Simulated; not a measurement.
# Si2HS (doublet): relaxing a cheap start

Where does this start of Si2HS (doublet) end when it is relaxed?

The runs use an electronic-structure code, Gaussian basis; UKS PBE0/def2-TZVP.

### 1 The system as given

4 atoms, charge 0, spin multiplicity 2.

Atoms are counted from 1 here; the program's logs count them from 0.

Bond lengths: S1–Si2 2.089 Å, Si2–Si3 2.210 Å, Si2–H4 1.468 Å. Angles: S1–Si2–Si3 76.8°, S1–Si2–H4 112.2°, Si3–Si2–H4 171.1°.

Coordinates:

```xyz
4

S    -1.29127   -0.41881   -0.00448
Si    0.12984    1.11241    0.01093
Si    1.36197   -0.72196   -0.00667
H    -0.48958    2.44355    0.02378
```

The start was built by rule and, where that kept it together, relaxed with GFN2-xTB. Sticks and bond lists go by distance. 

### 2 Relaxation

in.yaml reads:

```yaml
crystal:
  periodic: [false, false, false]
  atoms:
    - {symbol: S, position_ang: [-1.291271, -0.418808, -0.004476]}
    - {symbol: Si, position_ang: [0.129835, 1.112413, 0.010928]}
    - {symbol: Si, position_ang: [1.361968, -0.721958, -0.006671]}
    - {symbol: H, position_ang: [-0.489577, 2.443551, 0.023779]}
basis:
  gaussian: {orbitals: def2-TZVP}
magnetization: {spin_polarized: true, initial_magnetization: 1}
hamiltonian: {xc: pbe0}
relax: {f_tol: 0.004, max_steps: 80}
```

Command:

```console
dft run in.yaml --threads 1 --pin off --events-out ev --progress --plain --max-ram 2176MiB
```

Output:

```text
Functional definition: PBE0
  name "PBE0"
  cite "Adamo & Barone, J. Chem. Phys. 110, 6158 (1999) doi:10.1063/1.478522"
  cite "Perdew, Burke & Ernzerhof, Phys. Rev. Lett. 77, 3865 (1996) doi:10.1103/PhysRevLett.77.3865"
  parent pbe
  parameter a = 0.25
  parameter kappa = 0.804
  parameter beta = 0.06672455060314922
  exchange = (1 - a)*pbe_x(kappa = kappa, mu = beta*pi^2/3) + a*exact_x
  correlation = pbe_c(beta = beta)
851 factors; their error is unknown
mean field evaluation 1: about -26594.1401 eV, gradient 1.4e1 eV
mean field evaluation 2: about -26588.7213 eV, gradient 3.1e1 eV
mean field evaluation 4: about -26595.6364 eV, gradient 1.9e0 eV
mean field evaluation 8: about -26595.6656 eV, gradient 1.5e-1 eV
mean field evaluation 16: about -26595.7560 eV, gradient 6.2e-4 eV
mean field -26595.75599305 eV, -977.3760054937 hartree, gradient 2.8e-5 eV, S^2 0.760914; 0 other end points of the search recorded, 0 dependent functions left out
the calculation of the forces begins
reference -26595.75601763 eV, -977.3760063970 hartree; 23, 22 occupied and 94, 95 virtual orbitals, 851 factors
relax step   1: F+E_penalty+E_count = -26595.75599305 eV  Δ(F+E_penalty+E_count) = +0.000e0 eV  max|allowed force component| = 1.647e0 eV/Å  Δτ_max = 0.0000 Å  (38 SCF iters, accepted)
these checks for a lower state are left out or cut short: starts, cluster_reference, orbital_swaps, neighbouring_geometries, increment
851 factors; their error is unknown
mean field -26596.00236165 eV, -977.3850593728 hartree, gradient 1.4e-5 eV, S^2 0.757155; 0 other end points of the search recorded, 0 dependent functions left out
the calculation of the forces begins
reference -26596.00238669 eV, -977.3850602931 hartree; 23, 22 occupied and 94, 95 virtual orbitals, 851 factors
relax step   2: F+E_penalty+E_count = -26596.00236165 eV  Δ(F+E_penalty+E_count) = -2.464e-1 eV  max|allowed force component| = 5.423e-1 eV/Å  Δτ_max = 0.1951 Å  (47 SCF iters, accepted)
these checks for a lower state are left out or cut short: starts, cluster_reference, orbital_swaps, neighbouring_geometries, increment
851 factors; their error is unknown
mean field evaluation 32: about -26595.9188 eV, gradient 1.3e0 eV
mean field -26596.02104811 eV, -977.3857460874 hartree, gradient 2.6e-5 eV, S^2 0.757039; 0 other end points of the search recorded, 0 dependent functions left out
the calculation of the forces begins
reference -26596.02107290 eV, -977.3857469986 hartree; 23, 22 occupied and 94, 95 virtual orbitals, 851 factors
relax step   3: F+E_penalty+E_count = -26596.02104811 eV  Δ(F+E_penalty+E_count) = -1.869e-2 eV  max|allowed force component| = 1.737e-1 eV/Å  Δτ_max = 0.0323 Å  (43 SCF iters, accepted)
these checks for a lower state are left out or cut short: starts, cluster_reference, orbital_swaps, neighbouring_geometries, increment
851 factors; their error is unknown
mean field -26596.02892197 eV, -977.3860354465 hartree, gradient 1.4e-5 eV, S^2 0.757134; 0 other end points of the search recorded, 0 dependent functions left out
the calculation of the forces begins
reference -26596.02894646 eV, -977.3860363464 hartree; 23, 22 occupied and 94, 95 virtual orbitals, 851 factors
relax step   4: F+E_penalty+E_count = -26596.02892197 eV  Δ(F+E_penalty+E_count) = -7.874e-3 eV  max|allowed force component| = 2.172e-1 eV/Å  Δτ_max = 0.0394 Å  (43 SCF iters, accepted)
these checks for a lower state are left out or cut short: starts, cluster_reference, orbital_swaps, neighbouring_geometries, increment
851 factors; their error is unknown
mean field -26596.03018249 eV, -977.3860817698 hartree, gradient 6.7e-5 eV, S^2 0.757199; 0 other end points of the search recorded, 0 dependent functions left out
the calculation of the forces begins
reference -26596.03020691 eV, -977.3860826673 hartree; 23, 22 occupied and 94, 95 virtual orbitals, 851 factors
relax step   5: F+E_penalty+E_count = -26596.03018249 eV  Δ(F+E_penalty+E_count) = -1.261e-3 eV  max|allowed force component| = 4.090e-2 eV/Å  Δτ_max = 0.0138 Å  (39 SCF iters, accepted)
these checks for a lower state are left out or cut short: starts, cluster_reference, orbital_swaps, neighbouring_geometries, increment
851 factors; their error is unknown
mean field -26596.03030077 eV, -977.3860861165 hartree, gradient 1.1e-5 eV, S^2 0.757199; 0 other end points of the search recorded, 0 dependent functions left out
the calculation of the forces begins
reference -26596.03032517 eV, -977.3860870132 hartree; 23, 22 occupied and 94, 95 virtual orbitals, 851 factors
relax step   6: F+E_penalty+E_count = -26596.03030077 eV  Δ(F+E_penalty+E_count) = -1.183e-4 eV  max|allowed force component| = 4.747e-3 eV/Å  Δτ_max = 0.0043 Å  (38 SCF iters, accepted)
these checks for a lower state are left out or cut short: starts, cluster_reference, orbital_swaps, neighbouring_geometries, increment
851 factors; their error is unknown
mean field evaluation 64: about -26596.0303 eV, gradient 2.5e-5 eV
mean field -26596.03030319 eV, -977.3860862053 hartree, gradient 2.5e-5 eV, S^2 0.757204; 0 other end points of the search recorded, 0 dependent functions left out
the calculation of the forces begins
reference -26596.03032759 eV, -977.3860871021 hartree; 23, 22 occupied and 94, 95 virtual orbitals, 851 factors
relax step   7: F+E_penalty+E_count = -26596.03030319 eV  Δ(F+E_penalty+E_count) = -2.418e-6 eV  max|allowed force component| = 4.581e-4 eV/Å  Δτ_max = 0.0006 Å  (31 SCF iters, accepted)
851 factors; their error is unknown
mean field -26596.03030319 eV, -977.3860862053 hartree, gradient 2.5e-5 eV, S^2 0.757204; 3 other end points of the search recorded, 0 dependent functions left out
the calculation of the forces begins
reference -26596.03032759 eV, -977.3860871021 hartree; 23, 22 occupied and 94, 95 virtual orbitals, 851 factors
Total energy: -26596.03032759 eV, -977.3860871021 hartree
Atom 0 at    -1.106332    -0.516086    -0.005374 Å, force    -0.000130    -0.000146    -0.000001 eV/Å
Atom 1 at     0.144508     1.177438     0.011569 Å, force    -0.000014     0.000458     0.000004 eV/Å
Atom 2 at     1.172151    -0.762641    -0.007125 Å, force    -0.000038     0.000090     0.000001 eV/Å
Atom 3 at    -0.499371     2.516487     0.024490 Å, force     0.000181    -0.000402    -0.000004 eV/Å
Dipole moment:     0.123144     0.299121     0.002964 e Å
```

Run time: 52 s. Hardware: 1 thread of Arm Neoverse V1, shared host; peak memory 0.27 GiB.

Relaxation path:

| step | energy from step 1 (eV) | largest force component (eV/Å) |
| --- | --- | --- |
| 1 | 0.0000 | 1.6466 |
| 2 | -0.2464 | 0.5423 |
| 3 | -0.2651 | 0.1737 |
| 4 | -0.2729 | 0.2172 |
| 5 | -0.2742 | 0.0409 |
| 6 | -0.2743 | 0.0047 |
| 7 | -0.2743 | 0.0005 |

Bond lengths before and after, largest changes first:

| bond | before (Å) | after (Å) | change (Å) |
| --- | --- | --- | --- |
| S1–Si3 | 2.671 | 2.292 | -0.379 |
| Si2–H4 | 1.468 | 1.486 | +0.018 |
| S1–Si2 | 2.089 | 2.105 | +0.016 |
| Si2–Si3 | 2.210 | 2.196 | -0.014 |

Mulliken charges at the end point, from the report:

| atom | value (e) |
| --- | --- |
| S1 | -0.24 |
| Si2 | 0.12 |
| Si3 | 0.08 |
| H4 | 0.04 |

At the end: Bond lengths: S1–Si2 2.105 Å, S1–Si3 2.292 Å, Si2–Si3 2.196 Å, Si2–H4 1.486 Å. Angles: Si2–S1–Si3 59.7°, S1–Si2–Si3 64.4°, S1–Si2–H4 117.9°, Si3–Si2–H4 177.8°, S1–Si3–Si2 55.9°.

### 3 Outcome

| quantity | value |
| --- | --- |
| steps | 7 |
| energy gained | 0.274 eV |
| shift from the start (rms) | 0.151 Å |
| total energy | -26596.0303 eV |
| dipole moment | 1.55 D |
| ⟨S²⟩ | 0.757 |

By distance, S1–Si3 formed. S1–Si3 went from 2.671 to 2.292 Å. No vibrations were run, so this is a stationary point, not a proven minimum, and this spin need not be the ground state's.
